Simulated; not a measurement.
# AlSiH (singlet): one geometry, many settings at distance Al2–H3 = 2.963 Å

Aim: run AlSiH (singlet) at one geometry under a spread of methods and options, and see what each costs and gives.

Computed with an electronic-structure code, Gaussian basis. Level: the settings change from run to run.

24 further runs of the same task are left out: 17 that didn't finish, 7 set aside as unsound or not needed.

## Step 1: The geometry

The geometry derives from a PBE0/def2-TZVP stationary point (not a proven minimum). One bond is set to the value named and the two fragments are kept rigid.

3 atoms, charge 0, spin multiplicity 1.

Atoms are counted from 1 here; the program's logs count them from 0.

Bond lengths: Si1–Al2 2.354 Å.

## Step 2: CCSD on RHF/6-31G

Contents of in.yaml:

```yaml
crystal:
  periodic: [false, false, false]
  atoms:
    - {symbol: Si, position_ang: [0.000000, 0.000000, -2.556869]}
    - {symbol: Al, position_ang: [0.000000, 0.000000, -0.203065]}
    - {symbol: H, position_ang: [0.000000, 0.000000, 2.759935]}
basis:
  gaussian: {orbitals: 6-31G}
magnetization: {spin_polarized: false}
correlation: {method: ccsd, electrons: outside_noble_gas}
scf: {lower_state_search: full}
```

The run is started by

```bash
$ dft run in.yaml --threads 1 --pin off --events-out ev --progress --plain --max-ram 2393MiB
```

The log of the run (excerpt; [...] marks lines left out):

```text
Functional definition: HF
  name "HF"
  cite "Fock, Z. Phys. 61, 126 (1930) doi:10.1007/BF01340294"
  parent pbe
[...]
310 factors; integrals over basis functions are off by at most 1.2e-4 eV
[...]
mean field -14452.69927146 eV, -531.1269018348 hartree, gradient 5.4e-6 eV, S^2 0.000000; 5 other end points of the search recorded, 0 dependent functions left out; unrestricted orbitals would lower it
[...]
determinant -14452.69927146 eV, -531.1269018348 hartree, with singles and doubles -14456.51203474 eV, -531.2670183008 hartree
determinant -14447.86028482 eV, -530.9490723559 hartree, with singles and doubles -14452.98004104 eV, -531.1372199265 hartree
determinant -14444.07868923 eV, -530.8101012808 hartree, with singles and doubles -14447.38006504 eV, -530.9314246044 hartree
[...]
unrestricted determinant -14454.79318280 eV, -531.2038516570 hartree, S^2 2.0221
10 core orbitals not correlated: weight in the atoms' cores, before any rotation towards them, 1.000 or more for the frozen orbitals, at most 0.000 for the correlated occupied ones
reference -14452.69927146 eV, -531.1269018348 hartree; 4, 4 occupied and 14, 14 virtual orbitals, 310 factors
second order -2.50699217 eV of doubles, -0.00000000 eV of singles
cycle   1  -3.81239497 eV  change    3.7e-4 eV  update   4.2e-3
[...]
cycle  13  -3.81578733 eV  change   -4.5e-7 eV  update   1.7e-6
WARN: the results are in doubt because among natural orbitals full CI differs from the method by -0.138 eV
Total energy: -14456.51505879 eV, -531.2671294326 hartree
In doubt: among natural orbitals full CI differs from the method by -0.138 eV
```

It took 1.6 s on 1 thread of Arm Neoverse V2, shared host.

From the report: correlation -3.8158 eV; T1 0.060; largest double amplitude 0.41. Mind the lines of doubt at the end of the log.

## Step 3: CISDTQ/STO-3G

Contents of in.yaml:

```yaml
crystal:
  periodic: [false, false, false]
  atoms:
    - {symbol: Si, position_ang: [0.000000, 0.000000, -2.556869]}
    - {symbol: Al, position_ang: [0.000000, 0.000000, -0.203065]}
    - {symbol: H, position_ang: [0.000000, 0.000000, 2.759935]}
basis:
  gaussian: {orbitals: STO-3G}
hamiltonian: {pseudopotentials: {relativity: scalar}}
correlation: {active_space: {ras: {orbitals: [4, 0, 5], electrons: 8, max_holes: 4, max_particles: 4}, fixed_orbitals: true}}
accuracy: high
scf: {lower_state_search: off}
```

Same command.

The log of the run (excerpt; [...] marks lines left out):

```text
Functional definition: HF
  name "HF"
  cite "Fock, Z. Phys. 61, 126 (1930) doi:10.1007/BF01340294"
  parent pbe
[...]
311 factors; integrals over basis functions are off by at most 5.5e-9 eV
[...]
mean field -14300.37322871 eV, -525.5290230139 hartree, gradient 1.1e-8 eV, S^2 0.000000; 0 other end points of the search recorded, 0 dependent functions left out
reference -14300.37322871 eV, -525.5290230139 hartree; 14, 14 occupied and 5, 5 virtual orbitals, 311 factors
state -14305.86664807 eV, -525.7309024519 hartree
Total energy: -14305.86664807 eV, -525.7309024519 hartree
Relativity: scalar
Checks for a lower state left out: stability, starts, cluster_reference, orbital_swaps, neighbouring_geometries, increment
```

Wall time 0.39 s (1 thread of Arm Neoverse V2, shared host).

From the report: 4,122 determinants.

## Step 4: BCCD(T) on RHF/cc-pVTZ

Contents of in.yaml:

```yaml
crystal:
  periodic: [false, false, false]
  atoms:
    - {symbol: Si, position_ang: [0.000000, 0.000000, -2.556869]}
    - {symbol: Al, position_ang: [0.000000, 0.000000, -0.203065]}
    - {symbol: H, position_ang: [0.000000, 0.000000, 2.759935]}
basis:
  gaussian: {orbitals: cc-pVTZ}
magnetization: {spin_polarized: false}
correlation: {method: bccd_t, electrons: valence}
```

Same command.

The log of the run (excerpt; [...] marks lines left out):

```text
Functional definition: HF
  name "HF"
  cite "Fock, Z. Phys. 61, 126 (1930) doi:10.1007/BF01340294"
  parent pbe
[...]
496 factors; integrals over basis functions are off by at most 1.7e-3 eV
[...]
mean field -14454.65374601 eV, -531.1987274496 hartree, gradient 2.7e-6 eV, S^2 0.000000; 9 other end points of the search recorded, 0 dependent functions left out; unrestricted orbitals would lower it
[...]
determinant -14454.65374601 eV, -531.1987274496 hartree, with singles and doubles -14460.68508521 eV, -531.4203750769 hartree
determinant -14449.72684228 eV, -531.0176670771 hartree, with singles and doubles -14457.01163039 eV, -531.2853781024 hartree
determinant -14445.79277611 eV, -530.8730928120 hartree, with singles and doubles -14455.44517347 eV, -531.2278118723 hartree
determinant -14454.65374601 eV, -531.1987274496 hartree, with singles and doubles -14460.58244243 eV, -531.4166030245 hartree
determinant -14449.72684228 eV, -531.0176670771 hartree, with singles and doubles -14456.89484542 eV, -531.2810863341 hartree
determinant -14445.79277611 eV, -530.8730928120 hartree, with singles and doubles -14455.30766445 eV, -531.2227585092 hartree
[...]
unrestricted determinant -14456.99220343 eV, -531.2846641747 hartree, S^2 2.1129
10 core orbitals not correlated: weight in the atoms' cores, before any rotation towards them, 1.000 or more for the frozen orbitals, at most 0.000 for the correlated occupied ones
reference -14454.65374601 eV, -531.1987274496 hartree; 4, 4 occupied and 68, 68 virtual orbitals, 496 factors
second order -4.65829176 eV of doubles, -0.00000000 eV of singles
cycle   1  -5.90123939 eV  change    2.7e-2 eV  update   6.1e-2
[...]
cycle  14  -5.90847123 eV  change    1.5e-6 eV  update   5.6e-6
perturbative correction -0.51157819 eV, -0.0188001516 hartree
Total energy: -14461.07379542 eV, -531.4346599139 hartree
```

Wall time 9.5 s (1 thread of Arm Neoverse V2, shared host).

From the report: correlation -6.4200 eV; largest double amplitude 0.33.

## Step 5: HF/def2-SVP

in.yaml: that of step 4 with these lines changed.

```diff
@@ -7,4 +7,7 @@
 basis:
-  gaussian: {orbitals: cc-pVTZ}
-magnetization: {spin_polarized: false}
-correlation: {method: bccd_t, electrons: valence}
+  gaussian: {orbitals: def2-SVP}
+magnetization: {spin_polarized: true, initial_magnetization: 0}
+hamiltonian: {xc: hf}
+accuracy: high
+scf: {lower_state_search: off}
+output: {orbitals: {seedname: orbitals}}
```

The command is unchanged.

The log of the run:

```text
Functional definition: HF
  name "HF"
  cite "Fock, Z. Phys. 61, 126 (1930) doi:10.1007/BF01340294"
  parent pbe
  exchange = exact_x
  correlation = 0
these checks for a lower state are left out or cut short: stability, starts, cluster_reference, orbital_swaps, neighbouring_geometries, increment
658 factors; integrals over basis functions are off by at most 4.1e-9 eV
mean field evaluation 1: about -14447.9082 eV, gradient 7.9e0 eV
mean field evaluation 2: about -14447.9280 eV, gradient 8.0e0 eV
mean field evaluation 4: about -14449.2699 eV, gradient 1.1e0 eV
mean field evaluation 8: about -14449.3225 eV, gradient 9.6e-3 eV
mean field evaluation 16: about -14449.3225 eV, gradient 2.9e-8 eV
mean field -14449.32253103 eV, -531.0028089128 hartree, gradient 2.9e-8 eV, S^2 0.000000; 0 other end points of the search recorded, 0 dependent functions left out
reference -14449.32253103 eV, -531.0028089128 hartree; 14, 14 occupied and 27, 27 virtual orbitals, 658 factors
Total energy: -14449.32253103 eV, -531.0028089128 hartree
Checks for a lower state left out: stability, starts, cluster_reference, orbital_swaps, neighbouring_geometries, increment
```

It took 0.24 s on 1 thread of Arm Neoverse V2, shared host.

From the report: ⟨S²⟩ of the determinant 0.000 (pure singlet: 0.00).

## Step 6: NEVPT2(4,5)/6-31G

Contents of in.yaml:

```yaml
crystal:
  periodic: [false, false, false]
  atoms:
    - {symbol: Si, position_ang: [0.000000, 0.000000, -2.556869]}
    - {symbol: Al, position_ang: [0.000000, 0.000000, -0.203065]}
    - {symbol: H, position_ang: [0.000000, 0.000000, 2.759935]}
basis:
  gaussian: {orbitals: 6-31G}
correlation: {method: sc_nevpt2, electrons: all, active_space: {window: {electrons: 4, orbitals: 5}}}
accuracy: high
scf: {lower_state_search: light}
```

Launched as before.

The log of the run (excerpt; [...] marks lines left out):

```text
Functional definition: HF
  name "HF"
  cite "Fock, Z. Phys. 61, 126 (1930) doi:10.1007/BF01340294"
  parent pbe
[...]
568 factors; integrals over basis functions are off by at most 3.3e-9 eV
[...]
mean field -14452.69927827 eV, -531.1269020850 hartree, gradient 1.7e-8 eV, S^2 0.000000; 5 other end points of the search recorded, 0 dependent functions left out; unrestricted orbitals would lower it
reference -14452.69927827 eV, -531.1269020850 hartree; 14, 14 occupied and 14, 14 virtual orbitals, 568 factors
state -14454.86102242 eV, -531.2063447172 hartree
state -14454.86102242 eV, -531.2063447172 hartree; corrected -14456.33163337 eV, -531.2603886728 hartree
state -14454.81839469 eV, -531.2047781769 hartree
state -14454.81839469 eV, -531.2047781769 hartree; corrected -14456.44270689 eV, -531.2644705493 hartree
state -14454.81839469 eV, -531.2047781769 hartree; corrected -14456.44270689 eV, -531.2644705493 hartree
the orbitals are reached from a further start. From the first start the search ends at -14454.86100882 eV, -531.2063442173 hartree
WARN: the results are in doubt because another end's mean lies 0.043 eV lower, and its corrected mean 0.111 eV higher
Total energy: -14456.44270689 eV, -531.2644705493 hartree
In doubt: another end's mean lies 0.043 eV lower, and its corrected mean 0.111 eV higher
```

Wall time 2.8 s (1 thread of Arm Neoverse V2, shared host).

From the report: 28 determinants; active occupations 1.64, 1.55, 0.37, 0.36, 0.08. Mind the lines of doubt at the end of the log.

## Step 7: CCSDT(Q)/6-31G*

Contents of in.yaml:

```yaml
crystal:
  periodic: [false, false, false]
  atoms:
    - {symbol: Si, position_ang: [0.000000, 0.000000, -2.556869]}
    - {symbol: Al, position_ang: [0.000000, 0.000000, -0.203065]}
    - {symbol: H, position_ang: [0.000000, 0.000000, 2.759935]}
basis:
  gaussian: {orbitals: "6-31G*"}
magnetization: {spin_polarized: false}
hamiltonian: {xc: {name: PBE}}
correlation: {method: ccsdt_q, electrons: outside_noble_gas}
scf: {lower_state_search: off}
```

The command is unchanged.

The log of the run (excerpt; [...] marks lines left out):

```text
Functional definition: PBE
  name "PBE"
  cite "Perdew, Burke & Ernzerhof, Phys. Rev. Lett. 77, 3865 (1996) doi:10.1103/PhysRevLett.77.3865"
  parent pbe
[...]
638 factors; integrals over basis functions are off by at most 1.6e-7 eV
[...]
mean field -14475.94683172 eV, -531.9812339166 hartree, gradient 2.9e-6 eV, S^2 0.000000; 0 other end points of the search recorded, 0 dependent functions left out
10 core orbitals not correlated: weight in the atoms' cores, before any rotation towards them, 1.000 or more for the frozen orbitals, at most 0.000 for the correlated occupied ones
reference -14452.57724133 eV, -531.1224173102 hartree; 4, 4 occupied and 26, 26 virtual orbitals, 638 factors
second order -4.25794685 eV of doubles, -0.33454147 eV of singles
cycle   1  -4.70092352 eV  change   -8.1e-1 eV  update   1.3e-1
[...]
cycle  31  -6.02747463 eV  change   -8.4e-7 eV  update   3.3e-7
perturbative correction -0.09595023 eV, -0.0035261058 hartree
WARN: these amplitudes may be one of several solutions (largest doubles amplitude 0.56, level shift 2.39 eV)
Total energy: -14458.70066619 eV, -531.3474490232 hartree
Checks for a lower state left out: stability, starts, cluster_reference, orbital_swaps, neighbouring_geometries, increment
```

It took 3.1 s on 1 thread of Arm Neoverse V2, shared host.

From the report: correlation -6.1234 eV; T1 0.019; largest double amplitude 0.56. The orbitals are Kohn-Sham ones, so correlation energy and T1 don't compare with those on Hartree-Fock orbitals. The report flags that the cluster equations may have other roots.

## Step 8: CISDT/6-31G

Contents of in.yaml:

```yaml
crystal:
  periodic: [false, false, false]
  atoms:
    - {symbol: Si, position_ang: [0.000000, 0.000000, -2.556869]}
    - {symbol: Al, position_ang: [0.000000, 0.000000, -0.203065]}
    - {symbol: H, position_ang: [0.000000, 0.000000, 2.759935]}
basis:
  gaussian: {orbitals: 6-31G}
correlation: {active_space: {ras: {orbitals: [4, 0, 14], electrons: 8, max_holes: 3, max_particles: 3}, fixed_orbitals: true}}
scf: {lower_state_search: off}
```

The command is unchanged.

The log of the run:

```text
Functional definition: HF
  name "HF"
  cite "Fock, Z. Phys. 61, 126 (1930) doi:10.1007/BF01340294"
  parent pbe
  exchange = exact_x
  correlation = 0
these checks for a lower state are left out or cut short: stability, starts, cluster_reference, orbital_swaps, neighbouring_geometries, increment
310 factors; integrals over basis functions are off by at most 1.2e-4 eV
mean field evaluation 1: about -14451.3448 eV, gradient 1.1e1 eV
mean field evaluation 2: about -14451.3455 eV, gradient 1.1e1 eV
mean field evaluation 4: about -14452.6650 eV, gradient 1.3e0 eV
mean field evaluation 8: about -14452.6993 eV, gradient 4.8e-3 eV
mean field -14452.69927146 eV, -531.1269018348 hartree, gradient 5.4e-6 eV, S^2 0.000000; 0 other end points of the search recorded, 0 dependent functions left out
reference -14452.69927146 eV, -531.1269018348 hartree; 14, 14 occupied and 14, 14 virtual orbitals, 310 factors
state -14456.33981075 eV, -531.2606891859 hartree
Total energy: -14456.33981075 eV, -531.2606891859 hartree
Checks for a lower state left out: stability, starts, cluster_reference, orbital_swaps, neighbouring_geometries, increment
```

Run time: 0.69 s. Hardware: 1 thread of Arm Neoverse V2, shared host.

From the report: 16,088 determinants.

## Step 9: BCCD(T) on UHF/6-31++G**

Contents of in.yaml:

```yaml
crystal:
  periodic: [false, false, false]
  atoms:
    - {symbol: Si, position_ang: [0.000000, 0.000000, -2.556869]}
    - {symbol: Al, position_ang: [0.000000, 0.000000, -0.203065]}
    - {symbol: H, position_ang: [0.000000, 0.000000, 2.759935]}
basis:
  gaussian: {orbitals: "6-31++G**"}
magnetization: {spin_polarized: true, initial_magnetization: 0}
correlation: {method: bccd_t, electrons: valence}
output: {forces: true}
```

The command is unchanged.

The log of the run (excerpt; [...] marks lines left out):

```text
Functional definition: HF
  name "HF"
  cite "Fock, Z. Phys. 61, 126 (1930) doi:10.1007/BF01340294"
  parent pbe
[...]
425 factors; integrals over basis functions are off by at most 1.3e-3 eV
[...]
mean field -14455.52022963 eV, -531.2305701353 hartree, gradient 2.5e-6 eV, S^2 2.115093; 34 other end points of the search recorded, 0 dependent functions left out
determinant -14455.52022963 eV, -531.2305701353 hartree, with singles and doubles -14458.76532767 eV, -531.3498252886 hartree
determinant -14455.48651926 eV, -531.2293313022 hartree, with singles and doubles -14458.90564532 eV, -531.3549818673 hartree
determinant -14455.37771483 eV, -531.2253328132 hartree, with singles and doubles -14458.55553942 eV, -531.3421157128 hartree
determinant -14454.62124073 eV, -531.1975329026 hartree, with singles and doubles -14458.34610508 eV, -531.3344191428 hartree
[...]
reference -14455.48651926 eV, -531.2293313022 hartree; 4, 4 occupied and 38, 38 virtual orbitals, 425 factors
second order -2.50175617 eV of doubles, -0.00000000 eV of singles
cycle   1  -3.47120752 eV  change   -3.3e-3 eV  update   2.7e-2
[...]
cycle  25  -3.45628283 eV  change    1.6e-7 eV  update   7.4e-7
perturbative correction -0.29483304 eV, -0.0108349144 hartree
WARN: the results are in doubt because among natural orbitals the method converges to other amplitudes
[...]
Total energy: -14459.23763513 eV, -531.3671822678 hartree
Atom 0 at     0.000000     0.000000    -2.556869 Å, force     0.000000     0.000000    -0.469157 eV/Å
Atom 1 at     0.000000     0.000000    -0.203065 Å, force    -0.000000    -0.000000     1.410273 eV/Å
Atom 2 at     0.000000     0.000000     2.759935 Å, force    -0.000000    -0.000000    -0.941117 eV/Å
Dipole moment:     0.000000     0.000000    -0.037127 e Å
In doubt: among natural orbitals the method converges to other amplitudes
```

It took 21 s on 1 thread of Arm Neoverse V2, shared host.

From the report: ⟨S²⟩ of the determinant 1.955 (pure singlet: 0.00); correlation -3.7511 eV; largest double amplitude 0.16. The determinant is far from a pure spin state, so its energy mixes those of several spin states (harmless only where they are near-degenerate, as at dissociation). The program marks this result as in doubt; its last lines say why.

## Step 10: CCSDT(Q)/B on UHF/6-31G*

in.yaml: that of step 9 with these lines changed.

```diff
@@ -7,5 +7,5 @@
 basis:
-  gaussian: {orbitals: "6-31++G**"}
+  gaussian: {orbitals: "6-31G*"}
 magnetization: {spin_polarized: true, initial_magnetization: 0}
-correlation: {method: bccd_t, electrons: valence}
-output: {forces: true}
+correlation: {method: ccsdt_q_b, electrons: valence}
+scf: {omitted_lower_state_checks: [cluster_reference]}
```

Same command.

The log of the run (excerpt; [...] marks lines left out):

```text
Functional definition: HF
  name "HF"
  cite "Fock, Z. Phys. 61, 126 (1930) doi:10.1007/BF01340294"
  parent pbe
[...]
638 factors; integrals over basis functions are off by at most 1.6e-7 eV
[...]
mean field -14455.48615537 eV, -531.2293179293 hartree, gradient 2.4e-6 eV, S^2 2.119088; 23 other end points of the search recorded, 0 dependent functions left out
10 core orbitals not correlated: weight in the atoms' cores, before any rotation towards them, 1.000 or more for the frozen orbitals, at most 0.000 for the correlated occupied ones
reference -14455.48615537 eV, -531.2293179293 hartree; 4, 4 occupied and 26, 26 virtual orbitals, 638 factors
second order -2.20739079 eV of doubles, -0.00000000 eV of singles
cycle   1  -2.72229938 eV  change   -5.1e-1 eV  update   9.9e-2
[...]
cycle  14  -4.01246032 eV  change    2.1e-7 eV  update   8.6e-8
perturbative correction -0.39536537 eV, -0.0145294094 hartree
WARN: the results are in doubt because among natural orbitals full CI differs from the method by +1.017 eV
Total energy: -14459.89398106 eV, -531.3913025358 hartree
In doubt: among natural orbitals full CI differs from the method by +1.017 eV
Checks for a lower state left out: cluster_reference
```

Run time: 21 s. Hardware: 1 thread of Arm Neoverse V2, shared host.

From the report: ⟨S²⟩ of the determinant 2.119 (pure singlet: 0.00); correlation -4.4078 eV; T1 0.154; largest double amplitude 0.81. The determinant is far from a pure spin state, so its energy mixes those of several spin states (harmless only where they are near-degenerate, as at dissociation). The program marks this result as in doubt; its last lines say why.

## Step 11: The runs in one table

Where basis and cores are those of an earlier FCI/6-31G run (-14456.8826 eV), and the state is the same kind, the miss against it is given. † marks a result that the program doubts.

| level | correlated | functions | energy (eV) | from FCI (meV) | time |
| --- | --- | --- | --- | --- | --- |
| CCSD on RHF/6-31G † | outside noble gas | 28 | -14456.5151 | 367.5 | 1.6 s |
| CISDTQ/STO-3G (relativity set) | outside noble gas | 19 | -14305.8666 |  | 0.39 s |
| BCCD(T) on RHF/cc-pVTZ | valence | 82 | -14461.0738 |  | 9.5 s |
| HF/def2-SVP |  | 41 | -14449.3225 |  | 0.24 s |
| NEVPT2(4,5)/6-31G † | all | 28 | -14456.4427 |  | 2.8 s |
| CCSDT(Q)/6-31G* (on PBE orbitals) † | outside noble gas | 40 | -14458.7007 |  | 3.1 s |
| CISDT/6-31G | valence | 28 | -14456.3398 |  | 0.69 s |
| BCCD(T) on UHF/6-31++G** † | valence | 52 | -14459.2376 |  | 21 s |
| CCSDT(Q)/B on UHF/6-31G* † | valence | 40 | -14459.8940 |  | 21 s |

## Step 12: Results

| quantity | value |
| --- | --- |
| runs | 9 |
| quickest | HF/def2-SVP, 0.24 s |
| slowest | CCSDT(Q)/B on UHF/6-31G* †, 21 s |

In words: Total energies in different bases, with other cores or another treatment of relativity can't be set against each other. CCSDT(Q)/B on UHF/6-31G* † took 88 times as long as HF/def2-SVP; the jobs differ in more than the method.
